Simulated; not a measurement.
**SiF₂ (triplet): PBE, BLYP, r2SCAN, B97M-V, PBE0, B3LYP over vertical spin and charge gaps, def2-QZVPP**

Aim: run SiF₂ (triplet) with these functionals over vertical spin and charge gaps, and hold them against the top wave-function level at the same points.

Program: an electronic-structure code, Gaussian basis. Level of theory: def2-QZVPP, all electrons in the functionals. These are calculated values, not measurements.

To be run: PBE, BLYP, r2SCAN, B97M-V, PBE0, B3LYP, at charge 0, triplet; charge 0, singlet; charge 0, quintet; charge 1, doublet; charge 1, quartet.

2 further runs of the same task are left out: 2 set aside as unsound or not needed.

## Step 1: The system

The geometry is a PBE0/def2-TZVP stationary point (not a proven minimum).

3 atoms, charge 0, spin multiplicity 3.

Atoms are counted from 1 here; the program's logs count them from 0.

Bond lengths: F1–Si2 1.598 Å, Si2–F3 1.598 Å. Angles: F1–Si2–F3 113.7°.

No dispersion term is added; B97M-V holds VV10 nonlocal correlation. B3LYP takes the VWN-RPA correlation.

The geometry shown and the zero of energy belong to the point charge 0, triplet. The yardstick, UCCSD(T), and other wave-function levels (R restricted, U unrestricted, valence and pair active spaces) come from earlier runs.

## Step 2: PBE, charge 0, triplet

File in.yaml:

```yaml
crystal:
  periodic: [false, false, false]
  atoms:
    - {symbol: F, position_ang: [0.000000, -0.371280, 1.337507]}
    - {symbol: Si, position_ang: [0.000000, 0.502304, 0.000000]}
    - {symbol: F, position_ang: [0.000000, -0.371280, -1.337507]}
basis:
  gaussian: {orbitals: "def2-QZVPP.json"}
magnetization: {spin_polarized: true, initial_magnetization: 2}
hamiltonian: {xc: {name: PBE}}
output: {orbitals: {seedname: orbitals}}
```

Launch:

```console
> dft run in.yaml --threads 1 --pin off --events-out ev --progress --plain --max-ram 2393MiB
```

Standard output, shortened:

```text
Functional definition: PBE
  name "PBE"
  cite "Perdew, Burke & Ernzerhof, Phys. Rev. Lett. 77, 3865 (1996) doi:10.1103/PhysRevLett.77.3865"
  parent pbe
[...]
727 factors; their error is unknown
[...]
mean field -13305.10617281 eV, -488.9536333259 hartree, gradient 1.9e-5 eV, S^2 2.001438; 0 other end points of the search recorded, 0 dependent functions left out
reference -13305.10621356 eV, -488.9536348235 hartree; 17, 15 occupied and 167, 169 virtual orbitals, 727 factors
Total energy: -13305.10621356 eV, -488.9536348235 hartree
```

Wall time 3.4 s (1 thread of Arm Neoverse V2, shared host).

From the report: ⟨S²⟩ of the determinant 2.001 (pure triplet: 2.00).

## Step 3: PBE, charge 0, singlet

Changes to in.yaml since step 2:

```diff
@@ -8,3 +8,3 @@
   gaussian: {orbitals: "def2-QZVPP.json"}
-magnetization: {spin_polarized: true, initial_magnetization: 2}
+magnetization: {spin_polarized: true, initial_magnetization: 0}
 hamiltonian: {xc: {name: PBE}}
```

Launched as before.

Standard output, shortened:

```text
Functional definition: PBE
  name "PBE"
  cite "Perdew, Burke & Ernzerhof, Phys. Rev. Lett. 77, 3865 (1996) doi:10.1103/PhysRevLett.77.3865"
  parent pbe
[...]
727 factors; their error is unknown
[...]
mean field -13307.99344662 eV, -489.0597386812 hartree, gradient 1.2e-5 eV, S^2 0.000000; 0 other end points of the search recorded, 0 dependent functions left out
reference -13307.99347563 eV, -489.0597397474 hartree; 16, 16 occupied and 168, 168 virtual orbitals, 727 factors
Total energy: -13307.99347563 eV, -489.0597397474 hartree
```

It took 3.4 s on 1 thread of Arm Neoverse V2, shared host.

From the report: ⟨S²⟩ of the determinant 0.000 (pure singlet: 0.00).

From charge 0, triplet: -66.6 kcal/mol.

## Step 4: PBE, charge 0, quintet

Changes to in.yaml since step 3:

```diff
@@ -8,3 +8,3 @@
   gaussian: {orbitals: "def2-QZVPP.json"}
-magnetization: {spin_polarized: true, initial_magnetization: 0}
+magnetization: {spin_polarized: true, initial_magnetization: 4}
 hamiltonian: {xc: {name: PBE}}
```

The command is unchanged.

Standard output, shortened:

```text
Functional definition: PBE
  name "PBE"
  cite "Perdew, Burke & Ernzerhof, Phys. Rev. Lett. 77, 3865 (1996) doi:10.1103/PhysRevLett.77.3865"
  parent pbe
[...]
727 factors; their error is unknown
[...]
mean field -13295.12777334 eV, -488.5869339089 hartree, gradient 2.7e-6 eV, S^2 6.002538; 16 other end points of the search recorded, 0 dependent functions left out
reference -13295.12781433 eV, -488.5869354155 hartree; 18, 14 occupied and 166, 170 virtual orbitals, 727 factors
Total energy: -13295.12781433 eV, -488.5869354155 hartree
```

Wall time 33 s (1 thread of Arm Neoverse V2, shared host); peak memory 0.39 GiB.

From the report: ⟨S²⟩ of the determinant 6.003 (pure quintet: 6.00).

From charge 0, triplet: +230.1 kcal/mol.

## Step 5: PBE, charge 1, doublet

Changes to in.yaml since step 4:

```diff
@@ -8,3 +8,4 @@
   gaussian: {orbitals: "def2-QZVPP.json"}
-magnetization: {spin_polarized: true, initial_magnetization: 4}
+total_charge: 1
+magnetization: {spin_polarized: true, initial_magnetization: 1}
 hamiltonian: {xc: {name: PBE}}
```

The command is unchanged.

Standard output, shortened:

```text
Functional definition: PBE
  name "PBE"
  cite "Perdew, Burke & Ernzerhof, Phys. Rev. Lett. 77, 3865 (1996) doi:10.1103/PhysRevLett.77.3865"
  parent pbe
[...]
727 factors; their error is unknown
[...]
mean field -13297.49105431 eV, -488.6737828828 hartree, gradient 2.4e-5 eV, S^2 0.752069; 0 other end points of the search recorded, 0 dependent functions left out
reference -13297.49108493 eV, -488.6737840078 hartree; 16, 15 occupied and 168, 169 virtual orbitals, 727 factors
Total energy: -13297.49108493 eV, -488.6737840078 hartree
```

Run time: 3.4 s. Hardware: 1 thread of Arm Neoverse V2, shared host.

From the report: ⟨S²⟩ of the determinant 0.752 (pure doublet: 0.75).

From charge 0, triplet: +175.6 kcal/mol.

## Step 6: PBE, charge 1, quartet

Changes to in.yaml since step 5:

```diff
@@ -9,3 +9,3 @@
 total_charge: 1
-magnetization: {spin_polarized: true, initial_magnetization: 1}
+magnetization: {spin_polarized: true, initial_magnetization: 3}
 hamiltonian: {xc: {name: PBE}}
```

Same command.

Standard output, shortened:

```text
Functional definition: PBE
  name "PBE"
  cite "Perdew, Burke & Ernzerhof, Phys. Rev. Lett. 77, 3865 (1996) doi:10.1103/PhysRevLett.77.3865"
  parent pbe
[...]
727 factors; their error is unknown
[...]
mean field -13290.13963821 eV, -488.4036233241 hartree, gradient 6.9e-6 eV, S^2 3.753289; 12 other end points of the search recorded, 0 dependent functions left out
reference -13290.13968013 eV, -488.4036248644 hartree; 17, 14 occupied and 167, 170 virtual orbitals, 727 factors
Total energy: -13290.13968013 eV, -488.4036248644 hartree
```

It took 26 s on 1 thread of Arm Neoverse V2, shared host; peak memory 0.36 GiB.

From the report: ⟨S²⟩ of the determinant 3.753 (pure quartet: 3.75).

From charge 0, triplet: +345.1 kcal/mol.

## Step 7: BLYP, charge 0, triplet

Changes to in.yaml since step 6:

```diff
@@ -8,5 +8,3 @@
   gaussian: {orbitals: "def2-QZVPP.json"}
-total_charge: 1
-magnetization: {spin_polarized: true, initial_magnetization: 3}
-hamiltonian: {xc: {name: PBE}}
-output: {orbitals: {seedname: orbitals}}
+magnetization: {spin_polarized: true, initial_magnetization: 2}
+hamiltonian: {xc: {name: BLYP}}
```

Launched as before.

Standard output, shortened:

```text
Functional definition: BLYP
  name "BLYP"
  cite "Becke, Phys. Rev. A 38, 3098 (1988) doi:10.1103/PhysRevA.38.3098"
  cite "Lee, Yang & Parr, Phys. Rev. B 37, 785 (1988) doi:10.1103/PhysRevB.37.785"
[...]
727 factors; their error is unknown
[...]
mean field -13313.99712784 eV, -489.2803698968 hartree, gradient 1.9e-5 eV, S^2 2.001286; 0 other end points of the search recorded, 0 dependent functions left out
reference -13313.99739350 eV, -489.2803796597 hartree; 17, 15 occupied and 167, 169 virtual orbitals, 727 factors
Total energy: -13313.99739350 eV, -489.2803796597 hartree
```

Wall time 3.7 s (1 thread of Arm Neoverse V2, shared host).

From the report: ⟨S²⟩ of the determinant 2.001 (pure triplet: 2.00).

## Step 8: BLYP, charge 0, singlet

Changes to in.yaml since step 7:

```diff
@@ -8,3 +8,3 @@
   gaussian: {orbitals: "def2-QZVPP.json"}
-magnetization: {spin_polarized: true, initial_magnetization: 2}
+magnetization: {spin_polarized: true, initial_magnetization: 0}
 hamiltonian: {xc: {name: BLYP}}
```

Launched as before.

Standard output, shortened:

```text
Functional definition: BLYP
  name "BLYP"
  cite "Becke, Phys. Rev. A 38, 3098 (1988) doi:10.1103/PhysRevA.38.3098"
  cite "Lee, Yang & Parr, Phys. Rev. B 37, 785 (1988) doi:10.1103/PhysRevB.37.785"
[...]
727 factors; their error is unknown
[...]
mean field -13317.09234078 eV, -489.3941168743 hartree, gradient 5.1e-5 eV, S^2 0.000000; 0 other end points of the search recorded, 0 dependent functions left out
reference -13317.09258729 eV, -489.3941259332 hartree; 16, 16 occupied and 168, 168 virtual orbitals, 727 factors
Total energy: -13317.09258729 eV, -489.3941259332 hartree
```

Wall time 3.9 s (1 thread of Arm Neoverse V2, shared host).

From the report: ⟨S²⟩ of the determinant 0.000 (pure singlet: 0.00).

From charge 0, triplet: -71.4 kcal/mol.

## Step 9: BLYP, charge 0, quintet

Changes to in.yaml since step 8:

```diff
@@ -8,3 +8,3 @@
   gaussian: {orbitals: "def2-QZVPP.json"}
-magnetization: {spin_polarized: true, initial_magnetization: 0}
+magnetization: {spin_polarized: true, initial_magnetization: 4}
 hamiltonian: {xc: {name: BLYP}}
```

The command is unchanged.

Standard output, shortened:

```text
Functional definition: BLYP
  name "BLYP"
  cite "Becke, Phys. Rev. A 38, 3098 (1988) doi:10.1103/PhysRevA.38.3098"
  cite "Lee, Yang & Parr, Phys. Rev. B 37, 785 (1988) doi:10.1103/PhysRevB.37.785"
[...]
727 factors; their error is unknown
[...]
mean field -13303.87758378 eV, -488.9084835118 hartree, gradient 1.4e-6 eV, S^2 6.003127; 16 other end points of the search recorded, 0 dependent functions left out
reference -13303.87784462 eV, -488.9084930974 hartree; 18, 14 occupied and 166, 170 virtual orbitals, 727 factors
Total energy: -13303.87784462 eV, -488.9084930974 hartree
```

It took 31 s on 1 thread of Arm Neoverse V2, shared host; peak memory 0.38 GiB.

From the report: ⟨S²⟩ of the determinant 6.003 (pure quintet: 6.00).

From charge 0, triplet: +233.4 kcal/mol.

## Step 10: BLYP, charge 1, doublet

Changes to in.yaml since step 9:

```diff
@@ -8,3 +8,4 @@
   gaussian: {orbitals: "def2-QZVPP.json"}
-magnetization: {spin_polarized: true, initial_magnetization: 4}
+total_charge: 1
+magnetization: {spin_polarized: true, initial_magnetization: 1}
 hamiltonian: {xc: {name: BLYP}}
```

Launched as before.

Standard output, shortened:

```text
Functional definition: BLYP
  name "BLYP"
  cite "Becke, Phys. Rev. A 38, 3098 (1988) doi:10.1103/PhysRevA.38.3098"
  cite "Lee, Yang & Parr, Phys. Rev. B 37, 785 (1988) doi:10.1103/PhysRevB.37.785"
[...]
727 factors; their error is unknown
[...]
mean field -13306.60285635 eV, -489.0086354315 hartree, gradient 2.5e-5 eV, S^2 0.751594; 0 other end points of the search recorded, 0 dependent functions left out
reference -13306.60309841 eV, -489.0086443269 hartree; 16, 15 occupied and 168, 169 virtual orbitals, 727 factors
Total energy: -13306.60309841 eV, -489.0086443269 hartree
```

Run time: 3.9 s. Hardware: 1 thread of Arm Neoverse V2, shared host.

From the report: ⟨S²⟩ of the determinant 0.752 (pure doublet: 0.75).

From charge 0, triplet: +170.5 kcal/mol.

## Step 11: BLYP, charge 1, quartet

Changes to in.yaml since step 10:

```diff
@@ -9,3 +9,3 @@
 total_charge: 1
-magnetization: {spin_polarized: true, initial_magnetization: 1}
+magnetization: {spin_polarized: true, initial_magnetization: 3}
 hamiltonian: {xc: {name: BLYP}}
```

The command is unchanged.

Standard output, shortened:

```text
Functional definition: BLYP
  name "BLYP"
  cite "Becke, Phys. Rev. A 38, 3098 (1988) doi:10.1103/PhysRevA.38.3098"
  cite "Lee, Yang & Parr, Phys. Rev. B 37, 785 (1988) doi:10.1103/PhysRevB.37.785"
[...]
727 factors; their error is unknown
[...]
mean field -13299.13044063 eV, -488.7340292189 hartree, gradient 2.9e-6 eV, S^2 3.753827; 12 other end points of the search recorded, 0 dependent functions left out
reference -13299.13070780 eV, -488.7340390370 hartree; 17, 14 occupied and 167, 170 virtual orbitals, 727 factors
Total energy: -13299.13070780 eV, -488.7340390370 hartree
```

It took 26 s on 1 thread of Arm Neoverse V2, shared host; peak memory 0.36 GiB.

From the report: ⟨S²⟩ of the determinant 3.754 (pure quartet: 3.75).

From charge 0, triplet: +342.8 kcal/mol.

## Step 12: r2SCAN, charge 0, triplet

Changes to in.yaml since step 11:

```diff
@@ -8,4 +8,3 @@
   gaussian: {orbitals: "def2-QZVPP.json"}
-total_charge: 1
-magnetization: {spin_polarized: true, initial_magnetization: 3}
-hamiltonian: {xc: {name: BLYP}}
+magnetization: {spin_polarized: true, initial_magnetization: 2}
+hamiltonian: {xc: {name: r2SCAN}}
```

Launched as before.

Standard output, shortened:

```text
Functional definition: r2SCAN
  name "r2SCAN"
  cite "Furness, Kaplan, Ning, Perdew & Sun, J. Phys. Chem. Lett. 11, 8208 (2020) doi:10.1021/acs.jpclett.0c02405"
  cite "Furness, Kaplan, Ning, Perdew & Sun, J. Phys. Chem. Lett. 11, 9248 (2020) doi:10.1021/acs.jpclett.0c03077"
  parent r2scan
[...]
727 factors; their error is unknown
[...]
mean field -13311.40364444 eV, -489.1850611396 hartree, gradient 2.7e-5 eV, S^2 2.002489; 0 other end points of the search recorded, 0 dependent functions left out
reference -13311.40366047 eV, -489.1850617288 hartree; 17, 15 occupied and 167, 169 virtual orbitals, 727 factors
Total energy: -13311.40366047 eV, -489.1850617288 hartree
```

It took 9 s on 1 thread of Arm Neoverse V2, shared host.

From the report: ⟨S²⟩ of the determinant 2.002 (pure triplet: 2.00).

## Step 13: r2SCAN, charge 0, singlet

Changes to in.yaml since step 12:

```diff
@@ -8,3 +8,3 @@
   gaussian: {orbitals: "def2-QZVPP.json"}
-magnetization: {spin_polarized: true, initial_magnetization: 2}
+magnetization: {spin_polarized: true, initial_magnetization: 0}
 hamiltonian: {xc: {name: r2SCAN}}
```

Launched as before.

Standard output, shortened:

```text
Functional definition: r2SCAN
  name "r2SCAN"
  cite "Furness, Kaplan, Ning, Perdew & Sun, J. Phys. Chem. Lett. 11, 8208 (2020) doi:10.1021/acs.jpclett.0c02405"
  cite "Furness, Kaplan, Ning, Perdew & Sun, J. Phys. Chem. Lett. 11, 9248 (2020) doi:10.1021/acs.jpclett.0c03077"
  parent r2scan
[...]
727 factors; their error is unknown
[...]
mean field -13313.99950896 eV, -489.2804574013 hartree, gradient 8.1e-6 eV, S^2 0.000000; 1 other end points of the search recorded, 0 dependent functions left out
reference -13313.99951930 eV, -489.2804577814 hartree; 16, 16 occupied and 168, 168 virtual orbitals, 727 factors
Total energy: -13313.99951930 eV, -489.2804577814 hartree
```

Wall time 9 s (1 thread of Arm Neoverse V2, shared host).

From the report: ⟨S²⟩ of the determinant 0.000 (pure singlet: 0.00).

From charge 0, triplet: -59.9 kcal/mol.

## Step 14: r2SCAN, charge 0, quintet

Changes to in.yaml since step 13:

```diff
@@ -8,3 +8,3 @@
   gaussian: {orbitals: "def2-QZVPP.json"}
-magnetization: {spin_polarized: true, initial_magnetization: 0}
+magnetization: {spin_polarized: true, initial_magnetization: 4}
 hamiltonian: {xc: {name: r2SCAN}}
```

Same command.

Standard output, shortened:

```text
Functional definition: r2SCAN
  name "r2SCAN"
  cite "Furness, Kaplan, Ning, Perdew & Sun, J. Phys. Chem. Lett. 11, 8208 (2020) doi:10.1021/acs.jpclett.0c02405"
  cite "Furness, Kaplan, Ning, Perdew & Sun, J. Phys. Chem. Lett. 11, 9248 (2020) doi:10.1021/acs.jpclett.0c03077"
  parent r2scan
[...]
727 factors; their error is unknown
[...]
mean field -13301.22247021 eV, -488.8109098877 hartree, gradient 5.1e-6 eV, S^2 6.005941; 16 other end points of the search recorded, 0 dependent functions left out
reference -13301.22248630 eV, -488.8109104790 hartree; 18, 14 occupied and 166, 170 virtual orbitals, 727 factors
Total energy: -13301.22248630 eV, -488.8109104790 hartree
```

It took 79 s on 1 thread of Arm Neoverse V2, shared host; peak memory 0.44 GiB.

From the report: ⟨S²⟩ of the determinant 6.006 (pure quintet: 6.00).

From charge 0, triplet: +234.8 kcal/mol.

## Step 15: r2SCAN, charge 1, doublet

Changes to in.yaml since step 14:

```diff
@@ -8,3 +8,4 @@
   gaussian: {orbitals: "def2-QZVPP.json"}
-magnetization: {spin_polarized: true, initial_magnetization: 4}
+total_charge: 1
+magnetization: {spin_polarized: true, initial_magnetization: 1}
 hamiltonian: {xc: {name: r2SCAN}}
```

Same command.

Standard output, shortened:

```text
Functional definition: r2SCAN
  name "r2SCAN"
  cite "Furness, Kaplan, Ning, Perdew & Sun, J. Phys. Chem. Lett. 11, 8208 (2020) doi:10.1021/acs.jpclett.0c02405"
  cite "Furness, Kaplan, Ning, Perdew & Sun, J. Phys. Chem. Lett. 11, 9248 (2020) doi:10.1021/acs.jpclett.0c03077"
  parent r2scan
[...]
727 factors; their error is unknown
[...]
mean field -13303.58947662 eV, -488.8978957688 hartree, gradient 6.9e-5 eV, S^2 0.753740; 0 other end points of the search recorded, 0 dependent functions left out
reference -13303.58948607 eV, -488.8978961164 hartree; 16, 15 occupied and 168, 169 virtual orbitals, 727 factors
Total energy: -13303.58948607 eV, -488.8978961164 hartree
```

It took 8.5 s on 1 thread of Arm Neoverse V2, shared host.

From the report: ⟨S²⟩ of the determinant 0.754 (pure doublet: 0.75).

From charge 0, triplet: +180.2 kcal/mol.

## Step 16: r2SCAN, charge 1, quartet

Changes to in.yaml since step 15:

```diff
@@ -9,3 +9,3 @@
 total_charge: 1
-magnetization: {spin_polarized: true, initial_magnetization: 1}
+magnetization: {spin_polarized: true, initial_magnetization: 3}
 hamiltonian: {xc: {name: r2SCAN}}
```

Same command.

Standard output, shortened:

```text
Functional definition: r2SCAN
  name "r2SCAN"
  cite "Furness, Kaplan, Ning, Perdew & Sun, J. Phys. Chem. Lett. 11, 8208 (2020) doi:10.1021/acs.jpclett.0c02405"
  cite "Furness, Kaplan, Ning, Perdew & Sun, J. Phys. Chem. Lett. 11, 9248 (2020) doi:10.1021/acs.jpclett.0c03077"
  parent r2scan
[...]
727 factors; their error is unknown
[...]
mean field -13296.27030381 eV, -488.6289211294 hartree, gradient 3.1e-6 eV, S^2 3.757869; 12 other end points of the search recorded, 0 dependent functions left out
reference -13296.27031839 eV, -488.6289216651 hartree; 17, 14 occupied and 167, 170 virtual orbitals, 727 factors
Total energy: -13296.27031839 eV, -488.6289216651 hartree
```

Run time: 66 s. Hardware: 1 thread of Arm Neoverse V2, shared host; peak memory 0.42 GiB.

From the report: ⟨S²⟩ of the determinant 3.758 (pure quartet: 3.75).

From charge 0, triplet: +349.0 kcal/mol.

## Step 17: B97M-V, charge 0, triplet

Changes to in.yaml since step 16:

```diff
@@ -8,4 +8,3 @@
   gaussian: {orbitals: "def2-QZVPP.json"}
-total_charge: 1
-magnetization: {spin_polarized: true, initial_magnetization: 3}
-hamiltonian: {xc: {name: r2SCAN}}
+magnetization: {spin_polarized: true, initial_magnetization: 2}
+hamiltonian: {xc: {name: B97M-V}}
```

The command is unchanged.

Standard output, shortened:

```text
Functional definition: B97M-V
  name "B97M-V"
  cite "Mardirossian & Head-Gordon, J. Chem. Phys. 142, 074111 (2015) doi:10.1063/1.4907719"
  cite "Becke, J. Chem. Phys. 107, 8554 (1997) doi:10.1063/1.475007"
  cite "Vydrov & Van Voorhis, J. Chem. Phys. 133, 244103 (2010) doi:10.1063/1.3521275"
  # Of w^i u^j: cxij and so on, Table III.
[...]
  gx(w, u) = cx00 + cx01*u + cx02*u^2 + (cx10 + cx11*u)*w
[...]
  gos(w, u) = cos00 + cos01*u + cos03*u^3 + cos10*w + cos32*w^3*u^2
[...]
      + integral(e_c_pw_mod_opposite_spin*gos(b97_w_opposite, b97_u_opposite)) + vv10(b, c)
727 factors; their error is unknown
[...]
mean field -13309.84606797 eV, -489.1278212602 hartree, gradient 1.3e-5 eV, S^2 2.001836; 0 other end points of the search recorded, 0 dependent functions left out
reference -13309.84612706 eV, -489.1278234319 hartree; 17, 15 occupied and 167, 169 virtual orbitals, 727 factors
Total energy: -13309.84612706 eV, -489.1278234319 hartree
```

It took 13 s on 1 thread of Arm Neoverse V2, shared host; peak memory 0.28 GiB.

From the report: ⟨S²⟩ of the determinant 2.002 (pure triplet: 2.00).

## Step 18: B97M-V, charge 0, singlet

Changes to in.yaml since step 17:

```diff
@@ -8,3 +8,3 @@
   gaussian: {orbitals: "def2-QZVPP.json"}
-magnetization: {spin_polarized: true, initial_magnetization: 2}
+magnetization: {spin_polarized: true, initial_magnetization: 0}
 hamiltonian: {xc: {name: B97M-V}}
```

The command is unchanged.

Standard output, shortened:

```text
Functional definition: B97M-V
  name "B97M-V"
  cite "Mardirossian & Head-Gordon, J. Chem. Phys. 142, 074111 (2015) doi:10.1063/1.4907719"
  cite "Becke, J. Chem. Phys. 107, 8554 (1997) doi:10.1063/1.475007"
  cite "Vydrov & Van Voorhis, J. Chem. Phys. 133, 244103 (2010) doi:10.1063/1.3521275"
  # Of w^i u^j: cxij and so on, Table III.
[...]
  gx(w, u) = cx00 + cx01*u + cx02*u^2 + (cx10 + cx11*u)*w
[...]
  gos(w, u) = cos00 + cos01*u + cos03*u^3 + cos10*w + cos32*w^3*u^2
[...]
      + integral(e_c_pw_mod_opposite_spin*gos(b97_w_opposite, b97_u_opposite)) + vv10(b, c)
727 factors; their error is unknown
[...]
mean field -13312.95673261 eV, -489.2421360774 hartree, gradient 1.5e-5 eV, S^2 0.000000; 0 other end points of the search recorded, 0 dependent functions left out
reference -13312.95677502 eV, -489.2421376357 hartree; 16, 16 occupied and 168, 168 virtual orbitals, 727 factors
Total energy: -13312.95677502 eV, -489.2421376357 hartree
```

Wall time 13 s (1 thread of Arm Neoverse V2, shared host); peak memory 0.28 GiB.

From the report: ⟨S²⟩ of the determinant 0.000 (pure singlet: 0.00).

From charge 0, triplet: -71.7 kcal/mol.

## Step 19: B97M-V, charge 0, quintet

Changes to in.yaml since step 18:

```diff
@@ -8,3 +8,3 @@
   gaussian: {orbitals: "def2-QZVPP.json"}
-magnetization: {spin_polarized: true, initial_magnetization: 0}
+magnetization: {spin_polarized: true, initial_magnetization: 4}
 hamiltonian: {xc: {name: B97M-V}}
```

Same command.

Standard output, shortened:

```text
Functional definition: B97M-V
  name "B97M-V"
  cite "Mardirossian & Head-Gordon, J. Chem. Phys. 142, 074111 (2015) doi:10.1063/1.4907719"
  cite "Becke, J. Chem. Phys. 107, 8554 (1997) doi:10.1063/1.475007"
  cite "Vydrov & Van Voorhis, J. Chem. Phys. 133, 244103 (2010) doi:10.1063/1.3521275"
  # Of w^i u^j: cxij and so on, Table III.
[...]
  gx(w, u) = cx00 + cx01*u + cx02*u^2 + (cx10 + cx11*u)*w
[...]
  gos(w, u) = cos00 + cos01*u + cos03*u^3 + cos10*w + cos32*w^3*u^2
[...]
      + integral(e_c_pw_mod_opposite_spin*gos(b97_w_opposite, b97_u_opposite)) + vv10(b, c)
727 factors; their error is unknown
[...]
mean field -13299.57263452 eV, -488.7502795444 hartree, gradient 3.0e-6 eV, S^2 6.004660; 13 other end points of the search recorded, 0 dependent functions left out
reference -13299.57269328 eV, -488.7502817040 hartree; 18, 14 occupied and 166, 170 virtual orbitals, 727 factors
Total energy: -13299.57269328 eV, -488.7502817040 hartree
```

It took 2.3 min on 1 thread of Arm Neoverse V2, shared host; peak memory 0.51 GiB.

From the report: ⟨S²⟩ of the determinant 6.005 (pure quintet: 6.00).

From charge 0, triplet: +236.9 kcal/mol.

[end of part 1 of 2]
